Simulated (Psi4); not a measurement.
# A workflow on C2H4 (SMILES C=C)

Aim: a geometry optimisation (singlet C2H4, MP2/def2-SVPD), then a single-point energy (doublet [C2H4]+, UMP2/def2-SVPD), then a geometry optimisation (doublet [C2H4]+, UMP2/def2-SVPD), then a single-point energy (doublet [C2H4]−, UMP2/def2-SVPD), then a structure relaxation (doublet [C2H4]−, UMP2/def2-SVPD) of C2H4. 

The calculation is run with Psi4 1.11.

**Experimental background.**

From NIST CCCBDB, for the gas: adiabatic ionisation energy 10.51 eV.

How close the calculation comes is told below.

## (1) Starting point

C2H4: 6 atoms, total charge 0, spin state singlet. As SMILES, `C=C`. The coordinates come from a PBE0-D4/def2-TZVP relaxation. The run starts from this shape.

Bond lengths: C1–C2 1.323 Å, C1–H3 1.085 Å, C1–H4 1.085 Å, C2–H5 1.085 Å, C2–H6 1.085 Å. Angles: C1–C2–H5 121.7°, C1–C2–H6 121.7°, C2–C1–H3 121.7°, C2–C1–H4 121.7°, H5–C2–H6 116.7°, H3–C1–H4 116.7°.

## (2) A structure relaxation at MP2/def2-SVPD (density fitting, density fitting for correlation) (run 1)

Contents of calc.dat:

```
memory 1600 mb

molecule m {
  0 1
  C     -0.087440    -0.639940    -0.142820
  C      0.087490     0.639940     0.142810
  H      0.031980    -1.412740     0.608940
  H     -0.357440    -0.969100    -1.140500
  H     -0.032090     1.412740    -0.608910
  H      0.357510     0.969090     1.140480
  symmetry c1
}

set {
  basis def2-SVPD
  num_frozen_docc 2
}

energy_value, wavefunction = opt("mp2", return_wfn=True)
```

Launch:

```sh
$ psi4 calc.dat calc.out -n 1
```

calc.out:

```text
[...]
  Running in c1 symmetry.
[...]
  Nuclear repulsion =   33.486417439004661
[...]
  Multiplicity = 1
[...]
  Nalpha       = 8
  Nbeta        = 8
[...]
    Number of basis functions: 72
[...]
   @DF-RHF iter   1:   -77.92638437499465   -6.25624e-01   3.95918e-03 DIIS/ADIIS
[...]
   @DF-RHF iter   8:   -77.97955421828772    1.56319e-13   5.40625e-11 DIIS
[...]
    Orbital Energies [Eh]
    ---------------------
    Doubly Occupied:
       1A    -11.241797     2A    -11.240208     3A     -1.020084
       4A     -0.782983     5A     -0.641506     6A     -0.587212
       7A     -0.507569     8A     -0.376541
[...]
  @DF-RHF Final Energy:   -77.97955421828772
   => Energetics <=
    Nuclear Repulsion Energy =             33.1477688216012822
    One-Electron Energy =                -169.4588419413977363
    Two-Electron Energy =                  58.3315189015087299
    Total Energy =                        -77.9795542182877170
[...]
  -Total Gradient:
     Atom            X                  Y                   Z
    ------   -----------------  -----------------  -----------------
       1        0.000002237670     0.000020731706     0.000004799603
       2       -0.000005663210    -0.000020433093    -0.000003958632
       3        0.000000113249    -0.000007745679     0.000000727855
       4       -0.000000944455    -0.000006507088    -0.000004180115
       5        0.000001564261     0.000007602047    -0.000001149020
       6        0.000002692484     0.000006352108     0.000003760309
[...]
```

The script printed:

```text
Optimizer: Optimization complete!
```

Wall time 3.9 s (1 thread of Intel Xeon 6975P-C (Granite Rapids), shared host); peak memory 0.23 GiB.

Step by step:

```tsv
step	energy from the first frame kept (eV)	largest force (eV/Å)
0	0.0000	1.0095
1	-0.0145	0.0398
2	-0.0148	0.0218
3	-0.0148	0.0011
```

After the run. Bond lengths: C1–C2 1.342 Å, C1–H3 1.091 Å, C1–H4 1.091 Å, C2–H5 1.091 Å, C2–H6 1.091 Å. Angles: C1–C2–H5 121.3°, C1–C2–H6 121.3°, C2–C1–H3 121.3°, C2–C1–H4 121.3°, H5–C2–H6 117.4°, H3–C1–H4 117.4°.

## (3) The doublet cation: the energy at UMP2/def2-SVPD (density fitting, density fitting for correlation) (run 2)

Contents of input.inp:

```
memory 1600 mb

molecule {
  1 2
  C
  C 1 1.342352
  H 1 1.090916 2 121.31528
  H 1 1.090916 3 117.36939 2 179.99917
  H 2 1.090916 1 121.3153 3 179.99816
  H 2 1.090916 5 117.36941 1 179.99723
  units angstrom
  symmetry c1
}

set basis def2-SVPD
set reference uhf
set num_frozen_docc 2

E, wfn = energy("mp2", return_wfn=True)
print_variables()
```

Launch:

```sh
$ psi4 -i input.inp -o input.out -n 1
```

input.out:

```text
[...]
  Running in c1 symmetry.
[...]
  Nuclear repulsion =   33.147764254372667
[...]
  Multiplicity = 2
[...]
  Nalpha       = 8
  Nbeta        = 7
[...]
    Number of basis functions: 72
[...]
   @DF-UHF iter   1:   -77.61551435817044   -3.57323e-01   2.76758e-03 ADIIS/DIIS
[...]
   @DF-UHF iter  10:   -77.65101668848735   -3.32534e-12   4.03560e-09 DIIS
[...]
   @S^2 Observed:                7.545167049E-01
[...]
  @DF-UHF Final Energy:   -77.65101668848735
   => Energetics <=
    Nuclear Repulsion Energy =             33.1477642543726674
    One-Electron Energy =                -164.3059507459432780
    Two-Electron Energy =                  53.5071698030832650
    Total Energy =                        -77.6510166884873456
  UHF NO Occupations:
  HONO-2 :    6  A 1.9993302
  HONO-1 :    7  A 1.9988886
[...]
 Multipole Moments:
 ------------------------------------------------------------------------------------
     Multipole            Electronic (a.u.)      Nuclear  (a.u.)        Total (a.u.)
 ------------------------------------------------------------------------------------
 L = 1.  Multiply by 2.5417464519 to convert [e a0] to [Debye]
 Dipole X            :          0.0000395           -0.0000489           -0.0000093
 Dipole Y            :         -0.0000004            0.0000005            0.0000000
 Dipole Z            :          0.0000002           -0.0000003           -0.0000001
 Magnitude           :                                                    0.0000093
[...]
```

It took 1.4 s on 1 thread of Intel Xeon 6975P-C (Granite Rapids), shared host; peak memory 0.2 GiB.

## (4) The doublet cation: a structure relaxation at UMP2/def2-SVPD (density fitting, density fitting for correlation) (run 3)

Contents of c2h4.xyz:

```xyz
6
C2H4
C     -0.088700    -0.649313    -0.144914
C      0.088736     0.649313     0.144907
H      0.032974    -1.421786     0.615729
H     -0.360256    -0.973903    -1.150397
H     -0.032909     1.421784    -0.615743
H      0.360322     0.973900     1.150383
```

Contents of job.py:

```python
import psi4

psi4.set_memory(1600000000)
psi4.set_num_threads(1)
psi4.core.set_output_file('c2h4.out', False)

with open('c2h4.xyz') as f:
    atoms = ''.join(f.readlines()[2:])
geom = psi4.geometry('1 2\n' + atoms + 'symmetry c1')

psi4.set_options({
    'basis': 'def2-SVPD',
    'reference': 'uhf',
    'geom_maxiter': 50,
    'num_frozen_docc': 2,
})

E, wfn = psi4.optimize('mp2', molecule=geom, return_wfn=True)
print(f'total energy {E:.8f} hartree = {E * 27.211386:.5f} eV')
geom.save_xyz_file('final.xyz', False)
```

Launch:

```sh
$ python job.py
```

c2h4.out:

```text
[...]
  Running in c1 symmetry.
[...]
  Nuclear repulsion =   33.147765039338957
[...]
  Multiplicity = 2
[...]
  Nalpha       = 8
  Nbeta        = 7
[...]
    Number of basis functions: 72
[...]
   @DF-UHF iter   1:   -77.61551437468532   -3.57323e-01   2.76758e-03 ADIIS/DIIS
[...]
	DF-SCS-MP2 Total Energy (a.u.)     :   -77.88438077605051
	DF-SOS-MP2 Total Energy (a.u.)     :   -77.88716439833536
[...]
   @DF-UHF iter  11:   -77.65482676257160   -9.94760e-14   2.26267e-11 DIIS
[...]
   @S^2 Observed:                7.545270814E-01
[...]
  @DF-UHF Final Energy:   -77.65482676257160
   => Energetics <=
    Nuclear Repulsion Energy =             32.1538552009123677
    One-Electron Energy =                -162.4159287775603104
    Two-Electron Energy =                  52.6072468140763334
    Total Energy =                        -77.6548267625716022
  UHF NO Occupations:
  HONO-2 :    6  A 1.9992885
  HONO-1 :    7  A 1.9989169
[...]
 Multipole Moments:
 ------------------------------------------------------------------------------------
     Multipole            Electronic (a.u.)      Nuclear  (a.u.)        Total (a.u.)
 ------------------------------------------------------------------------------------
 L = 1.  Multiply by 2.5417464519 to convert [e a0] to [Debye]
 Dipole X            :          0.0000409           -0.0000514           -0.0000105
 Dipole Y            :         -0.0000034            0.0000042            0.0000009
 Dipole Z            :         -0.0000100            0.0000125            0.0000026
 Magnitude           :                                                    0.0000108
[...]
	DF-SCS-MP2 Total Energy (a.u.)     :   -77.89036041650839
	DF-SOS-MP2 Total Energy (a.u.)     :   -77.89316391167731
	DF-SCS(N)-MP2 Total Energy (a.u.)  :   -77.73682585787026
[...]
	DF-MP2 Total Energy (a.u.)         :   -77.88475342617051
[...]
```

On the terminal:

```text
Some dependencies such as QCElemental have not yet finished migration to pydantic v2. If issues are encountered please downgrade pydantic or upgrade QCElemental as appropriate
	Unable to completely converge to displaced geometry.
	RMS(dx):  2.976e-06 	Max(dx):  9.229e-06 	RMS(dq):  4.851e-06
	Previous geometry is closer to target in internal coordinates, so using that one.

	Best geometry has RMS(Delta(q)) = 4.82e-06

Optimizer: Optimization complete!
total energy -77.88475343 hartree = -2119.35209 eV
```

Run time: 7.5 s. Hardware: 1 thread of Intel Xeon 6975P-C (Granite Rapids), shared host; peak memory 0.64 GiB.

The path in brief:

```tsv
step	energy from the first frame kept (eV)	largest force (eV/Å)
0	0.0000	4.3475
1	-0.1576	0.1257
2	-0.1613	0.0614
3	-0.1616	0.0021
```

After the run. Bond lengths: C1–C2 1.421 Å, C1–H3 1.093 Å, C1–H4 1.093 Å, C2–H5 1.093 Å, C2–H6 1.093 Å. Angles: C1–C2–H5 120.5°, C1–C2–H6 120.5°, C2–C1–H3 120.5°, C2–C1–H4 120.5°, H5–C2–H6 119.1°, H3–C1–H4 119.1°.

## (5) The doublet anion: a single-point energy at UMP2/def2-SVPD (density fitting, density fitting for correlation) (run 4)

c2h4.xyz is that of step 4.

Contents of job.py:

```python
import psi4

psi4.set_memory('1600 MB')
psi4.set_num_threads(1)
psi4.set_output_file('output.dat', False)

with open('c2h4.xyz') as f:
    atoms = ''.join(f.readlines()[2:])
geom = psi4.geometry('-1 2\n' + atoms + 'symmetry c1')

options = {'basis': 'def2-SVPD', 'reference': 'uhf', 'num_frozen_docc': 2}
psi4.set_options(options)

E = psi4.energy('mp2', molecule=geom)
print(f'total energy {E:.8f} hartree = {E * 27.211386:.5f} eV')
for k, v in sorted(psi4.core.scalar_variables().items()):
    print(f'{k:45s} {v:18.10f}')
```

Launch:

```sh
$ python job.py
```

output.dat:

```text
[...]
  Running in c1 symmetry.
[...]
  Nuclear repulsion =   33.147765039338957
[...]
  Multiplicity = 2
[...]
  Nalpha       = 9
  Nbeta        = 8
[...]
    Number of basis functions: 72
[...]
   @DF-UHF iter   1:   -77.69698582702716   -4.38794e-01   7.13504e-03 DIIS/ADIIS
[...]
   @DF-UHF iter  12:   -77.86786032637922   -3.90799e-12   3.28838e-09 DIIS
[...]
   @S^2 Observed:                7.642473076E-01
[...]
  @DF-UHF Final Energy:   -77.86786032637922
   => Energetics <=
    Nuclear Repulsion Energy =             33.1477650393389567
    One-Electron Energy =                -173.7821132386476393
    Two-Electron Energy =                  62.7664878729294600
    Total Energy =                        -77.8678603263792155
  UHF NO Occupations:
  HONO-2 :    7  A 1.9987639
  HONO-1 :    8  A 1.9952222
[...]
 Multipole Moments:
 ------------------------------------------------------------------------------------
     Multipole            Electronic (a.u.)      Nuclear  (a.u.)        Total (a.u.)
 ------------------------------------------------------------------------------------
 L = 1.  Multiply by 2.5417464519 to convert [e a0] to [Debye]
 Dipole X            :         -0.0000185            0.0000474            0.0000289
 Dipole Y            :          0.0000015           -0.0000040           -0.0000025
 Dipole Z            :          0.0000042           -0.0000112           -0.0000070
 Magnitude           :                                                    0.0000298
[...]
```

On the terminal:

```text
total energy -78.17160226 hartree = -2127.15764 eV
CURRENT CORRELATION ENERGY                         -0.3037419293
CURRENT ENERGY                                    -78.1716022557
CURRENT REFERENCE ENERGY                          -77.8678603264
CUSTOM SCS-MP2 CORRELATION ENERGY                  -0.3022278510
CUSTOM SCS-MP2 TOTAL ENERGY                       -78.1700881774
DD SOLVATION ENERGY                                 0.0000000000
HF KINETIC ENERGY                                  77.6627565826
HF POTENTIAL ENERGY                              -155.5306169090
HF TOTAL ENERGY                                   -77.8678603264
HF VIRIAL RATIO                                     2.0026409537
MP2 CORRELATION ENERGY                             -0.3037419293
MP2 DOUBLES ENERGY                                 -0.3037419293
MP2 OPPOSITE-SPIN CORRELATION ENERGY               -0.2319006245
MP2 SAME-SPIN CORRELATION ENERGY                   -0.0718413048
MP2 SINGLES ENERGY                                 -0.0000000000
MP2 TOTAL ENERGY                                  -78.1716022557
NUCLEAR REPULSION ENERGY                           33.1477650393
ONE-ELECTRON ENERGY                              -173.7821132386
PCM POLARIZATION ENERGY                             0.0000000000
PE ENERGY                                           0.0000000000
SCF ITERATION ENERGY                              -77.8678603264
SCF ITERATIONS                                     12.0000000000
SCF TOTAL ENERGY                                  -77.8678603264
SCS-MP2 CORRELATION ENERGY                         -0.3022278510
SCS-MP2 TOTAL ENERGY                              -78.1700881774
TWO-ELECTRON ENERGY                                62.7664878729
```

Run time: 1.5 s. Hardware: 1 thread of Intel Xeon 6975P-C (Granite Rapids), shared host; peak memory 0.19 GiB.

## (6) The doublet anion: a structure relaxation at UMP2/def2-SVPD (density fitting, density fitting for correlation) (run 5)

Contents of c2h4.inp:

```
memory 1.6 GB

molecule mol {
  -1 2
  C     -0.088700    -0.649313    -0.144914
  C      0.088736     0.649313     0.144907
  H      0.032974    -1.421786     0.615729
  H     -0.360256    -0.973903    -1.150397
  H     -0.032909     1.421784    -0.615743
  H      0.360322     0.973900     1.150383
  units angstrom
  symmetry c1
}

set globals {
  basis           def2-SVPD
  reference       uhf
  geom_maxiter    50
  num_frozen_docc 2
}

e = optimize('mp2')
```

Launch:

```sh
$ psi4 -i c2h4.inp -o c2h4.out -n 1
```

c2h4.out:

```text
[...]
  Running in c1 symmetry.
[...]
  Nuclear repulsion =   33.147765039338957
[...]
  Multiplicity = 2
[...]
  Nalpha       = 9
  Nbeta        = 8
[...]
    Number of basis functions: 72
[...]
   @DF-UHF iter   1:   -77.69698582702685   -4.38794e-01   7.13504e-03 ADIIS/DIIS
[...]
	DF-SCS-MP2 Total Energy (a.u.)     :   -78.17008817655393
	DF-SOS-MP2 Total Energy (a.u.)     :   -78.16933113734767
[...]
   @DF-UHF iter  11:   -77.87555502078149   -9.94760e-14   9.63641e-11 DIIS
[...]
   @S^2 Observed:                7.696235959E-01
[...]
  @DF-UHF Final Energy:   -77.87555502078149
   => Energetics <=
    Nuclear Repulsion Energy =             31.9044454824494927
    One-Electron Energy =                -171.3392794558475885
    Two-Electron Energy =                  61.5592789526166086
    Total Energy =                        -77.8755550207814906
  UHF NO Occupations:
  HONO-2 :    7  A 1.9985653
  HONO-1 :    8  A 1.9929512
[...]
 Multipole Moments:
 ------------------------------------------------------------------------------------
     Multipole            Electronic (a.u.)      Nuclear  (a.u.)        Total (a.u.)
 ------------------------------------------------------------------------------------
 L = 1.  Multiply by 2.5417464519 to convert [e a0] to [Debye]
 Dipole X            :         -0.0000466            0.0001149            0.0000683
 Dipole Y            :          0.0000038           -0.0000095           -0.0000056
 Dipole Z            :          0.0000113           -0.0000280           -0.0000166
 Magnitude           :                                                    0.0000706
[...]
	DF-SCS-MP2 Total Energy (a.u.)     :   -78.17863460973552
	DF-SOS-MP2 Total Energy (a.u.)     :   -78.17809034197198
	DF-SCS(N)-MP2 Total Energy (a.u.)  :   -78.00130463887186
[...]
	DF-MP2 Total Energy (a.u.)         :   -78.17972314526259
[...]
```

On the terminal:

```text
Optimizer: Optimization complete!
```

Wall time 8.7 s (1 thread of Intel Xeon 6975P-C (Granite Rapids), shared host); peak memory 0.64 GiB.

Steps, from the record of the run:

```tsv
step	energy from the first frame kept (eV)	largest force (eV/Å)
0	0.0000	4.4737
1	-0.2198	0.2854
2	-0.2208	0.0936
3	-0.2210	0.0176
4	-0.2210	0.0038
```

After the run. Bond lengths: C1–C2 1.436 Å, C1–H3 1.095 Å, C1–H4 1.095 Å, C2–H5 1.095 Å, C2–H6 1.095 Å. Angles: C1–C2–H5 121.8°, C1–C2–H6 121.8°, C2–C1–H3 121.8°, C2–C1–H4 121.8°, H5–C2–H6 116.3°, H3–C1–H4 116.3°.

## (7) What came out

| quantity | value |
| --- | --- |
| run 1, MP2/def2-SVPD: total energy at the end | -78.26681 Eh |
| run 1, MP2/def2-SVPD: correlation energy (2 core orbitals frozen) | -287.3 mEh |
| doublet cation, run 2: total energy | -77.87881 Eh |
| doublet cation, run 2: HOMO energy (Hartree–Fock orbitals) (highest over α and β) | -20.48 eV |
| doublet cation, run 2: LUMO energy (Hartree–Fock orbitals) (lowest over α and β) | -7.80 eV |
| doublet cation, run 2: correlation energy (2 core orbitals frozen) | -227.8 mEh |
| doublet cation, run 2: ⟨S²⟩ of the reference determinant | 0.755 |
| doublet cation, run 3: total energy at the end | -77.88475 Eh |
| doublet cation, run 3: HOMO energy (Hartree–Fock orbitals) (highest over α and β) | -19.76 eV |
| doublet cation, run 3: LUMO energy (Hartree–Fock orbitals) (lowest over α and β) | -7.49 eV |
| doublet cation, run 3: correlation energy (2 core orbitals frozen) | -229.9 mEh |
| doublet cation, run 3: ⟨S²⟩ of the reference determinant | 0.755 |
| doublet anion, run 4: total energy | -78.17160 Eh |
| doublet anion, run 4: HOMO energy (Hartree–Fock orbitals) (highest over α and β) | 2.11 eV |
| doublet anion, run 4: LUMO energy (Hartree–Fock orbitals) (lowest over α and β) | 7.75 eV |
| doublet anion, run 4: correlation energy (2 core orbitals frozen) | -303.7 mEh |
| doublet anion, run 4: ⟨S²⟩ of the reference determinant | 0.764 |
| doublet anion, run 5: total energy at the end | -78.17972 Eh |
| doublet anion, run 5: HOMO energy (Hartree–Fock orbitals) (highest over α and β) | 1.43 eV |
| doublet anion, run 5: LUMO energy (Hartree–Fock orbitals) (lowest over α and β) | 7.78 eV |
| doublet anion, run 5: correlation energy (2 core orbitals frozen) | -304.2 mEh |
| doublet anion, run 5: ⟨S²⟩ of the reference determinant | 0.770 |
| adiabatic electron affinity (to the doublet anion, no zero-point term) | -2.370 eV |
| adiabatic ionisation energy (to the doublet cation, no zero-point term) | 10.396 eV |

The adiabatic electron affinity (to the doublet anion, no zero-point term) is −2.37 eV (−55 kcal/mol). A negative value puts this state of the anion above the relaxed parent: the electron is not bound at this level, and such a value depends on the basis. The adiabatic ionisation energy (to the doublet cation, no zero-point term) is 10.40 eV (1003 kJ/mol). The measured adiabatic value is 10.51 eV (NIST CCCBDB), which includes the change in zero-point energy. The optimisation (run 1, MP2/def2-SVPD) took 4 steps and changed the energy by -0.015 eV. The optimisation (doublet cation, run 3) took 4 steps and changed the energy by -0.162 eV.
